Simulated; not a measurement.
# SiH₃ (doublet): trial inputs and their diagnosis at distance H1–H2 along a hydrogen transfer = 0.836 Å

3 inputs are run for SiH₃ (doublet) as typed; the log has to tell whether the result can be used and what must change.

Program: an electronic-structure code, Gaussian basis. Level of theory: the settings change from run to run. These are calculated values, not measurements.

5 further runs of the same task are left out: 5 that didn't finish.

## (1) The system

The geometry derives from fragments relaxed apart (PBE0/def2-TZVP) and kept rigid, so it is no stationary point. A hydrogen atom is moved between rigid fragments.

4 atoms, charge 0, spin multiplicity 2.

Atoms are counted from 1 here; the program's logs count them from 0.

Bond lengths: H1–H2 0.836 Å, Si3–H4 1.532 Å.

As a file:

```xyz
4
H3Si
H    -2.6809    0.0479    0.0000
H    -1.8449    0.0479    0.0000
Si    0.1431    0.0479    0.0000
H     0.5395   -1.4316    0.0000
```

## (2) Attempt 1

in.yaml

```yaml
crystal:
  periodic: [false, false, false]
  atoms:
    - {symbol: H, position_ang: [-2.680936, 0.047936, 0.000000]}
    - {symbol: H, position_ang: [-1.844936, 0.047936, 0.000000]}
    - {symbol: Si, position_ang: [0.143064, 0.047936, 0.000000]}
    - {symbol: H, position_ang: [0.539498, -1.431577, 0.000000]}
basis:
  gaussian: {orbitals: cc-pVTZ-DK}
magnetization: {spin_polarized: false, initial_magnetization: 1}
correlation: {active_space: {ras: {orbitals: [3, 1, 67], electrons: 7, max_holes: 2, max_particles: 2}, fixed_orbitals: true}}
output: {forces: true}
```

The run is started by

```bash
dft run in.yaml --threads 1 --pin off --events-out ev --progress --plain --max-ram 2393MiB
```

Log:

```text
Functional definition: HF
  name "HF"
  cite "Fock, Z. Phys. 61, 126 (1930) doi:10.1007/BF01340294"
  parent pbe
  exchange = exact_x
  correlation = 0
428 factors; integrals over basis functions are off by at most 1.4e-3 eV
mean field evaluation 1: about -7922.0740 eV, gradient 8.5e0 eV
mean field evaluation 2: about -7922.0749 eV, gradient 8.4e0 eV
mean field evaluation 4: about -7922.6015 eV, gradient 5.3e-1 eV
mean field evaluation 8: about -7922.6030 eV, gradient 6.5e-4 eV
mean field evaluation 16: about -7922.2045 eV, gradient 2.6e-6 eV
mean field evaluation 32: about -7922.3879 eV, gradient 2.2e0 eV
mean field -7922.60301297 eV, -291.1502905936 hartree, gradient 2.7e-6 eV, S^2 0.750000; 6 other end points of the search recorded, 0 dependent functions left out
reference -7922.60301297 eV, -291.1502905936 hartree; 9, 8 occupied and 67, 68 virtual orbitals, 428 factors
Error: with vectors over 58741 determinants and the model space of their search the run needs 2.50 GiB of the host's memory, and 2.33 GiB are given
refused for memory
```

Run time: 0.93 s. Hardware: 1 thread of Arm Neoverse V2, shared host.

**Diagnosis.** The program refused it for memory. The method needs more than --max-ram allows. Cure: a smaller space or basis, or more memory.

## (3) Attempt 2

in.yaml

```yaml
crystal:
  periodic: [false, false, false]
  atoms:
    - {symbol: H, position_ang: [-2.680936, 0.047936, 0.000000]}
    - {symbol: H, position_ang: [-1.844936, 0.047936, 0.000000]}
    - {symbol: Si, position_ang: [0.143064, 0.047936, 0.000000]}
    - {symbol: H, position_ang: [0.539498, -1.431577, 0.000000]}
basis:
  gaussian: {orbitals: 6-31G, fitting: {mean_field: def2-universal-jkfit}}
magnetization: {spin_polarized: false, initial_magnetization: 1}
hamiltonian: {xc: {name: PBE}}
correlation: {method: mp2, frozen_orbitals: {H: 0}}
```

The command is unchanged.

Log:

```text
Functional definition: PBE
  name "PBE"
  cite "Perdew, Burke & Ernzerhof, Phys. Rev. Lett. 77, 3865 (1996) doi:10.1103/PhysRevLett.77.3865"
  parent pbe
  parameter kappa = 0.804
  parameter beta = 0.06672455060314922
  exchange = pbe_x(kappa = kappa, mu = beta*pi^2/3)
  correlation = pbe_c(beta = beta)
Error: "frozen_orbitals" has no count for Si
```

It took 0.06 s on 1 thread of Arm Neoverse V2, shared host.

**Diagnosis.** The run was refused. The frozen-orbital counts are incomplete or too large. Cure: leave frozen_orbitals out, or give each element a count that its core has.

## (4) Attempt 3

in.yaml

```yaml
crystal:
  periodic: [false, false, false]
  atoms:
    - {symbol: H, position_ang: [-2.680936, 0.047936, 0.000000]}
    - {symbol: H, position_ang: [-1.844936, 0.047936, 0.000000]}
    - {symbol: Si, position_ang: [0.143064, 0.047936, 0.000000]}
    - {symbol: H, position_ang: [0.539498, -1.431577, 0.000000]}
basis:
  gaussian: {orbitals: STO-3G}
magnetization: {spin_polarized: false, initial_magnetization: 1}
correlation: {method: CCSDT(Q), electrons: all}
```

The command is unchanged.

Log:

```text
Error: YAML parse error: error: line 11 column 23: unknown variant `CCSDT(Q)`, expected one of mp2, rpa, ccsd, ccsd_t, bccd, bccd_t, ccsdt, ccsdt_q, ccsdt_q_b, ccsdtq, fci, sc_nevpt2, fic_nevpt4_sd, fic_mrcisd_q, fic_mrcisd_q_relaxed
  --> <input>:11:23
   |
 9 |   gaussian: {orbitals: STO-3G}
10 | magnetization: {spin_polarized: false, initial_magnetization: 1}
11 | correlation: {method: CCSDT(Q), electrons: all}
   |                       ^ unknown variant `CCSDT(Q)`, expected one of mp2, rpa, ccsd, ccsd_t, bccd, bccd_t, ccsdt, ccsdt_q, ccsdt_q_b, ccsdtq, fci, sc_nevpt2, fic_nevpt4_sd, fic_mrcisd_q, fic_mrcisd_q_relaxed
```

It took 0.03 s on 1 thread of Arm Neoverse V2, shared host.

Diagnosis: The run was refused. The method's name isn't one that the program knows. To mend it, name one from the list in the message.

## (5) How the runs ended

| attempt | level | ended | cause | time |
| --- | --- | --- | --- | --- |
| 1 | CISD/cc-pVTZ-DK | out of memory | the method needs more than --max-ram allows | 0.93 s |
| 2 | MP2/6-31G | refused | the frozen-orbital counts are incomplete or too large | 0.06 s |
| 3 | 'CCSDT(Q)'/STO-3G | refused | the method's name isn't one that the program knows | 0.03 s |

1 out of memory, 2 refused.
